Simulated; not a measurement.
**C2H4O2: harmonic frequencies at the relaxed geometry in Python**

At which frequencies does C2H4O2 vibrate? Aim: harmonic frequencies at the relaxed geometry, for C2H4O2, run from a script. SMILES: OCC=O.

Computed with an electronic-structure code, driven from Python. Level of theory: B3LYP/6-31G*.

## (1) The system

Bond lengths: O1–C2 1.417 Å, C2–C3 1.515 Å, C3–O4 1.229 Å, O1–H5 0.979 Å, C2–H6 1.093 Å, C2–H7 1.093 Å, C3–H8 1.103 Å. Angles: O1–C2–C3 112.3°, O1–C2–H6 109.0°, O1–C2–H7 108.7°, C3–C2–H6 108.6°, C3–C2–H7 108.8°, H6–C2–H7 109.4°, C2–O1–H5 106.5°, C2–C3–O4 122.7°, C2–C3–H8 115.7°, O4–C3–H8 121.6°.

The script holds or builds the structure itself.

## (2) The script

The input, freq_c2h4o2.py:

```python
"""Harmonic frequencies of C2H4O2 at its relaxed geometry."""

import itertools

import dft as az
from ase.data import atomic_numbers, covalent_radii
import numpy as np
from rdkit import Chem
from rdkit.Chem import AllChem

# start geometry from RDKit
rd = Chem.AddHs(Chem.MolFromSmiles("OCC=O"))
AllChem.EmbedMolecule(rd, randomSeed=226)
AllChem.UFFOptimizeMolecule(rd)
system = az.Crystal.molecule()
for atom, xyz in zip(rd.GetAtoms(), rd.GetConformer().GetPositions()):
    system = system.atom(atom.GetSymbol(), xyz.round(5).tolist())

base = (
    system.calculation()
    .basis(gaussian="6-31G*")
    .functional("b3lyp")
)
symbols = [site.symbol for site in system.cartesian_sites]
start = np.array([site.position_ang for site in system.cartesian_sites], dtype=float)
def progress(event):
    if event["event"] == "relax_step":
        row = event["data"]
        print(f"step {row['step']:3d}  E = {row['lagrangian_ev']:.6f} eV  largest force component {row['allowed_force_max_ev_ang']:.4f} eV/A")


rep = base.relax(force_tolerance=0.003).session().plan().execute(on_event=progress).report
end = np.array(rep["positions_ang"])

# pairs closer than 1.2 times the sum of covalent radii, before or after
radius = [covalent_radii[atomic_numbers[s]] for s in symbols]
span = lambda where, i, j: np.linalg.norm(where[i] - where[j])
bonded = [(i, j) for i, j in itertools.combinations(range(len(symbols)), 2) if min(span(start, i, j), span(end, i, j)) < 1.2 * (radius[i] + radius[j])]
print("pair        before    after (A)")
for i, j in bonded:
    print(f"{symbols[i]}{i}-{symbols[j]}{j}".ljust(10), f"{span(start, i, j):8.4f} {span(end, i, j):8.4f}")

# frequencies need a stationary point, so they are taken at the relaxed geometry
minimum = az.Crystal.molecule()
for symbol, place in zip(symbols, end):
    minimum = minimum.atom(symbol, place.tolist())
vibrating = (
    minimum.calculation()
    .basis(gaussian="6-31G*")
    .functional("b3lyp")
    .phonons(temperatures=(298.15, 498.15, 100))
)
vib = vibrating.run().report["vibrations"]
sums = vib["harmonic_sums"]
modes = [m["omega_inv_cm"] for m in sums["modes_at_gamma"] if m["rigid_motion"] == "no"]
print("frequencies (1/cm):", " ".join(f"{w:.0f}" for w in modes))
print("imaginary modes:", sum(w < 0 for w in modes), " zero-point energy:", round(sums["zero_point_energy_ev"], 4), "eV")
print("T (K)   F_vib (eV)   S_vib (meV/K)   C_vib (meV/K)")
for row in zip(sums["temperatures_k"], sums["vibrational_free_energy_ev"], vib["entropy_ev_per_k"], vib["heat_capacity_ev_per_k"]):
    print(f"{row[0]:6.1f} {row[1]:11.4f} {1000 * row[2]:13.4f} {1000 * row[3]:15.4f}")

# all hydrogen replaced by deuterium
heavier = vibrating.phonons(masses={"H": 2.014102}).run().report["vibrations"]["harmonic_sums"]
print("deuterated (1/cm):", " ".join(f"{m['omega_inv_cm']:.0f}" for m in heavier["modes_at_gamma"] if m["rigid_motion"] == "no"))
print("zero-point energy falls by", round(sums["zero_point_energy_ev"] - heavier["zero_point_energy_ev"], 4), "eV")
```

## (3) The input behind the calls

The engine receives this input (first run):

```yaml
crystal:
  periodic: [false, false, false]
  atoms:
    - { symbol: O, position_ang: [-0.73064, 1.22408, 0.33186] }
    - { symbol: C, position_ang: [-0.5456, -0.1444, 0.09388] }
    - { symbol: C, position_ang: [0.8145, -0.39204, -0.48149] }
    - { symbol: O, position_ang: [1.1312, 0.10546, -1.55009] }
    - { symbol: H, position_ang: [-0.20761, 1.4437, 1.147] }
    - { symbol: H, position_ang: [-1.31464, -0.49311, -0.62691] }
    - { symbol: H, position_ang: [-0.66961, -0.72323, 1.03677] }
    - { symbol: H, position_ang: [1.5224, -1.02046, 0.04898] }
basis:
  gaussian:
    orbitals: "6-31G*"
hamiltonian:
  xc: b3lyp
relax:
  f_tol: 0.003
```

## (4) The run

Launch:

```sh
> python freq_c2h4o2.py
```

**Question.** What results will this script give? Wanted: highest frequency; imaginary modes; zero-point energy.

As calculated:

```
         quantity      value
    runs compared          3
highest frequency  3632 cm⁻¹
  imaginary modes          0
zero-point energy   1.666 eV
```

In words: Run 1: The relaxation took 17 moves; the largest shift is 1.054 Å, of atom 4 (O). So large a move can change the bonding: the results belong to the relaxed structure. All frequencies are real, so the geometry is a minimum. The values are harmonic; measured fundamentals also hold anharmonic shifts, mostly downward for stretches. What to keep in mind:
- The frequencies are harmonic and unscaled, in a modest basis. The result belongs to the one conformer reached from this start, and soft torsions count as harmonic oscillators.
- b3lyp holds the VWN-RPA fit, as in Gaussian; the form of ORCA and Turbomole is b3lyp5.

**Sources of the measured values.**

Glycolaldehyde, HOCH₂–CHO, is held in its most stable form by an internal hydrogen bond from the hydroxyl group to the carbonyl oxygen, which closes a five-membered ring with a planar heavy-atom frame.

The geometry is probed most sharply by the rotational constants of four deuterated species, obtained by submillimetre-wave spectroscopy of the gas at room temperature and about 1.5 Pa. In the ground vibrational state, A, B and C are 17490.682, 6499.726 and 4882.948 MHz for CH₂OD–CHO; 16987.804, 6385.431 and 4843.812 MHz for CHDOH–CHO; 17150.997, 6362.875 and 4778.922 MHz for CH₂OH–CDO; and 15862.454, 6233.231 and 4663.584 MHz for CHDOH–CDO [1]. The fit uncertainties are about 0.0002 MHz or less [1]. The differences between the sets are isotopic, so each must be compared with a calculation using the matching masses. In the CHD species, either position of the deuterium gives the same constants, since the two forms are mirror images. Vibrational averaging separates all these constants from equilibrium ones by far more than the fit uncertainties, typically by up to about 1%.

The charge distribution is represented by a total dipole moment of 2.34 ± 0.01 D for the monomer, a microwave value quoted from earlier work [2].

The hydrogen bond shows directly in the O–H stretching fundamental, at 3549 cm⁻¹ in the infrared spectrum of the monomer cooled in a supersonic helium expansion [2]. At low concentration this is the only peak seen in that region, dimer peaks appearing at lower wavenumber as the concentration rises [2]. Anharmonicity places the fundamental roughly 5% below a harmonic wavenumber.

The soft motions of the ring are known from microwave estimates, also quoted from earlier work: 195 ± 30 cm⁻¹ for the puckering mode ν₁₈ (A″), 260 ± 40 cm⁻¹ for the hydrogen-bond breathing mode ν₁₂ (A′), and about 313 cm⁻¹ for ν₁₇ (A″), the mode closest to a hydrogen-bond libration [2]. The error ranges of the first two just overlap.

Sources

[1] "The submillimeter spectrum of deuterated glycolaldehydes" (2012, arXiv:1203.0899)
[2] "Molecular Recognition in Glycolaldehyde, the Simplest Sugar: Two Isolated Hydrogen Bonds Win Over One Cooperative Pair" (2012, doi:10.1002/open.201200031)

Time and hardware: 4 timed runs behind this (inputs of 8 atoms) took 43 s to 3.2 min of wall time each, on one thread of Arm Neoverse V1. The hosts were shared, and the program was a development build.
